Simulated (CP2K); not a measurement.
**CH3Cl (chloromethane) at PBE/TZV2P-MOLOPT-PBE-GTH (core potential)**

What is the vertical ionisation energy of CH3Cl (chloromethane) at PBE/TZV2P-MOLOPT-PBE-GTH (core potential)? 

Program for the calculation: CP2K 2026.2.

2 further runs of the same task are left out: 1 that didn't finish, 1 set aside as unsound or not needed.

**What was measured.**

From NIST CCCBDB, for the gas: vertical ionisation energy 11.29 eV; dipole moment 1.87 D.

The runs below are set against these values where they give the same quantity.

## (1) The structure to begin with

CH3Cl has 5 atoms, charge 0, and is taken as a singlet. SMILES: `CCl`. Geometry: relaxed at PBE0-D4/def2-TZVP.

Bond lengths: C1–Cl2 1.773 Å, C1–H3 1.087 Å, C1–H4 1.088 Å, C1–H5 1.088 Å. Angles: Cl2–C1–H3 108.7°, Cl2–C1–H4 108.7°, Cl2–C1–H5 108.6°, H3–C1–H4 110.3°, H3–C1–H5 110.3°, H4–C1–H5 110.3°.

## (2) A single-point energy at PBE/TZV2P-MOLOPT-PBE-GTH (core potential)

The input, molecule.xyz:

```xyz
5

C     -0.120900     0.010000     0.051300
Cl     1.469400    -0.290800    -0.672500
H     -0.284800    -0.715400     0.844700
H     -0.880000    -0.097100    -0.720100
H     -0.133800     1.019700     0.455100
```

The input, qs.inp:

```
&FORCE_EVAL
    METHOD Quickstep
    &DFT
        BASIS_SET_FILE_NAME BASIS_MOLOPT_UZH
        POTENTIAL_FILE_NAME POTENTIAL_UZH
        &QS
            METHOD GPW
            EPS_DEFAULT 1.0E-10
        &END QS
        &MGRID
            CUTOFF 400
            REL_CUTOFF 50
            NGRIDS 4
        &END MGRID
        # no periodic images
        &POISSON
            PERIODIC NONE
            POISSON_SOLVER MULTIPOLE
        &END POISSON
        &SCF
            SCF_GUESS ATOMIC
            EPS_SCF 1.0E-06
            MAX_SCF 150
            ADDED_MOS 3
            &DIAGONALIZATION
                ALGORITHM STANDARD
            &END DIAGONALIZATION
            &MIXING
                METHOD BROYDEN_MIXING
                ALPHA 0.4
                NBUFFER 8
            &END MIXING
        &END SCF
        &XC
            &XC_FUNCTIONAL PBE
            &END XC_FUNCTIONAL
        &END XC
        &PRINT
            &MOMENTS
                PERIODIC F
                REFERENCE COM
                MAX_MOMENT 1
            &END MOMENTS
            &MO ON
                ENERGIES T
                OCCUPATION_NUMBERS T
                NDIGITS 6
                &EACH
                    QS_SCF 0
                &END EACH
                ADD_LAST NUMERIC
            &END MO
            &HIRSHFELD OFF
            &END HIRSHFELD
        &END PRINT
    &END DFT
    # atoms, cell and kinds
    &SUBSYS
        &CELL
            ABC 9.3 8.7 8.6
            PERIODIC NONE
        &END CELL
        &TOPOLOGY
            COORD_FILE_NAME molecule.xyz
            COORD_FILE_FORMAT XYZ
            &CENTER_COORDINATES
            &END CENTER_COORDINATES
        &END TOPOLOGY
        &KIND C
            BASIS_SET TZV2P-MOLOPT-PBE-GTH-q4
            POTENTIAL GTH-PBE-q4
        &END KIND
        &KIND Cl
            BASIS_SET TZV2P-MOLOPT-PBE-GTH-q7
            POTENTIAL GTH-PBE-q7
        &END KIND
        &KIND H
            BASIS_SET TZV2P-MOLOPT-PBE-GTH-q1
            POTENTIAL GTH-PBE-q1
        &END KIND
    &END SUBSYS
&END FORCE_EVAL

&GLOBAL
    PROJECT qs
    RUN_TYPE ENERGY
    PRINT_LEVEL MEDIUM
&END GLOBAL
```

Launch:

```sh
$ OMP_NUM_THREADS=1 cp2k.psmp -i qs.inp -o qs.out
```

Standard output:

```text
CP2K| version string:                                       CP2K version 2026.2
[...]
 GLOBAL| Method name                                                        CP2K
[...]
 GLOBAL| Run type                                                         ENERGY
[...]
 DFT| Spin restricted Kohn-Sham (RKS) calculation                            RKS
 DFT| Multiplicity                                                             1
[...]
 DFT| Charge                                                                   0
[...]
 FUNCTIONAL| PBE:
 QS| Method:                                                                 GPW
[...]
 QS| Density cutoff [a.u.]:                                                200.0
[...]
 QS| Relative density cutoff [a.u.]:                                        25.0
[...]
                             - Atoms:                                          5
[...]
                             - Spherical basis functions:                    100
[...]
 Number of electrons:                                                         14
[...]
     1 NoMix/Diag. 0.40E+00    0.8     0.77080762       -22.2270137680 -2.22E+01
[...]
    19 Broy./Diag. 0.40E+00    1.0     0.00000055       -22.4561625459  6.02E-07
  *** SCF run converged in    19 steps ***
[...]
  Overlap energy of the core charge distribution:               0.00000103404594
  Self energy of the core charge distribution:                -51.25230238831201
  Core Hamiltonian energy:                                     13.40007690531760
  Hartree energy:                                              21.11796449950061
  Exchange-correlation energy:                                 -5.72190259649069
  Total energy:                                               -22.45616254593856
[...]
                     Mulliken Population Analysis
 #  Atom  Element  Kind  Atomic population                           Net charge
       1     C        1          3.792028                              0.207972
       2     Cl       2          7.348284                             -0.348284
       3     H        3          0.953173                              0.046827
       4     H        3          0.953531                              0.046469
       5     H        3          0.952983                              0.047017
 # Total charge                             14.000000                  0.000000
[...]
  Dipole moment [Debye]
    X= -0.1658244E+01 Y=  0.3171301E+00 Z=  0.7600774E+00  Total=      1.8515030
 ENERGY| Total FORCE_EVAL ( QS ) energy [hartree]            -22.456162545938557
[...]
```

Wall time 19 s (1 thread of Arm Neoverse V1, shared host); peak memory 1.1 GiB.

## (3) The doublet cation at the same level

The input, calc.inp:

```
&GLOBAL
   PROJECT_NAME calc
   RUN_TYPE ENERGY
   PRINT_LEVEL MEDIUM
&END GLOBAL

&FORCE_EVAL
   METHOD Quickstep
   &DFT
      BASIS_SET_FILE_NAME BASIS_MOLOPT_UZH
      POTENTIAL_FILE_NAME POTENTIAL_UZH
      CHARGE 1
      MULTIPLICITY 2
      UNRESTRICTED_KOHN_SHAM T
      &QS
         METHOD GPW
         EPS_DEFAULT 1.0E-10
      &END QS
      &MGRID
         CUTOFF 400
         REL_CUTOFF 50
         NGRIDS 4
      &END MGRID
      &POISSON
         PERIODIC NONE
         POISSON_SOLVER MULTIPOLE
      &END POISSON
      &SCF
         SCF_GUESS ATOMIC
         EPS_SCF 1.0E-06
         MAX_SCF 40
         &OT
            MINIMIZER CG
            PRECONDITIONER FULL_SINGLE_INVERSE
            LINESEARCH 3PNT
         &END OT
         &OUTER_SCF
            EPS_SCF 1.0E-06
            MAX_SCF 10
         &END OUTER_SCF
      &END SCF
      &XC
         &XC_FUNCTIONAL PBE
         &END XC_FUNCTIONAL
      &END XC
      &PRINT
         &MOMENTS
            PERIODIC F
            REFERENCE COM
            MAX_MOMENT 1
         &END MOMENTS
         &MO_CUBES
            NLUMO 3
            NHOMO -1
            WRITE_CUBE F
         &END MO_CUBES
         &HIRSHFELD OFF
         &END HIRSHFELD
      &END PRINT
   &END DFT
   &SUBSYS
      &CELL
         ABC 9.3 8.7 8.6
         PERIODIC NONE
      &END CELL
      &COORD
         UNIT bohr
         C     -0.2284679     0.0188973     0.0969430
         Cl     2.7767636    -0.5495324    -1.2708408
         H     -0.5381940    -1.3519101     1.5962517
         H     -1.6629590    -0.1834924    -1.3607918
         H     -0.2528454     1.9269537     0.8600144
      &END COORD
      &TOPOLOGY
         &CENTER_COORDINATES
         &END CENTER_COORDINATES
      &END TOPOLOGY
      &KIND C
         BASIS_SET TZV2P-MOLOPT-PBE-GTH-q4
         POTENTIAL GTH-PBE-q4
      &END KIND
      &KIND Cl
         BASIS_SET TZV2P-MOLOPT-PBE-GTH-q7
         POTENTIAL GTH-PBE-q7
      &END KIND
      &KIND H
         BASIS_SET TZV2P-MOLOPT-PBE-GTH-q1
         POTENTIAL GTH-PBE-q1
      &END KIND
   &END SUBSYS
&END FORCE_EVAL
```

Launch:

```sh
$ OMP_NUM_THREADS=1 cp2k.psmp -i calc.inp -o calc.out
```

Standard output:

```text
CP2K| version string:                                       CP2K version 2026.2
[...]
 GLOBAL| Method name                                                        CP2K
[...]
 GLOBAL| Run type                                                         ENERGY
[...]
 DFT| Spin unrestricted (spin-polarized) Kohn-Sham calculation               UKS
 DFT| Multiplicity                                                             2
[...]
 DFT| Charge                                                                   1
[...]
 FUNCTIONAL| PBE:
 QS| Method:                                                                 GPW
[...]
 QS| Density cutoff [a.u.]:                                                200.0
[...]
 QS| Relative density cutoff [a.u.]:                                        25.0
[...]
                             - Atoms:                                          5
[...]
                             - Spherical basis functions:                    100
[...]
 Number of electrons:                                                          7
[...]
     1 OT CG       0.64E-01    1.3     0.08803108       -20.3046083212 -2.03E+01
[...]
    21 OT CG       0.12E+00    1.5     0.00000064       -22.0506985365 -2.09E-10
  *** SCF run converged in    21 steps ***
[...]
  Overlap energy of the core charge distribution:               0.00000103404596
  Self energy of the core charge distribution:                -51.25230238831201
  Core Hamiltonian energy:                                     13.05327500437664
  Hartree energy:                                              21.53677601415164
  Exchange-correlation energy:                                 -5.38844820074036
  Total energy:                                               -22.05069853647813
[...]
                     Mulliken Population Analysis
 #  Atom  Element  Kind  Atomic population (alpha,beta) Net charge  Spin moment
       1     C        1         1.931619     1.872945     0.195436     0.058674
       2     Cl       2         3.714785     2.914048     0.371166     0.800737
       3     H        3         0.467238     0.369490     0.163272     0.097748
       4     H        3         0.439650     0.429569     0.130781     0.010081
       5     H        3         0.446707     0.413947     0.139346     0.032760
 # Total charge and spin        7.000000     6.000000     1.000000     1.000000
[...]
  Dipole moment [Debye]
    X= -0.2128343E+01 Y=  0.3294884E+00 Z=  0.1095874E+01  Total=      2.4164734
[...]
 HOMO - LUMO gap [eV] :    0.278954
 ENERGY| Total FORCE_EVAL ( QS ) energy [hartree]            -22.050698536478126
[...]
```

It took 3 min on 1 thread of Arm Neoverse V1, shared host; peak memory 0.77 GiB.

## (4) Results

At PBE/TZV2P-MOLOPT-PBE-GTH (core potential):

```
                                          quantity         value
                       singlet CH3Cl: total energy  -22.45616 Eh
                      singlet CH3Cl: dipole moment        1.85 D
                        singlet CH3Cl: HOMO energy      -6.98 eV
                        singlet CH3Cl: LUMO energy      -0.20 eV
                      singlet CH3Cl: HOMO–LUMO gap       6.78 eV
                      doublet cation: total energy  -22.05070 Eh
doublet cation: HOMO energy (highest over α and β)     -15.27 eV
 doublet cation: LUMO energy (lowest over α and β)     -14.99 eV
                              doublet cation: ⟨S²⟩         0.753
vertical ionisation energy (to the doublet cation)     11.033 eV
```

What this shows: Removing an electron at fixed nuclei costs 11.03 eV (1065 kJ/mol). −ε(HOMO) before ionisation, 6.98 eV, is 4.05 eV below this ionisation energy. The measured vertical value is 11.29 eV (NIST CCCBDB): this level is 0.26 eV (2.3 %) too low. At PBE/TZV2P-MOLOPT-PBE-GTH: Experiment gives 1.87 D for the dipole moment (NIST CCCBDB), so the computed value is 0.02 D (1.0 %) too low.
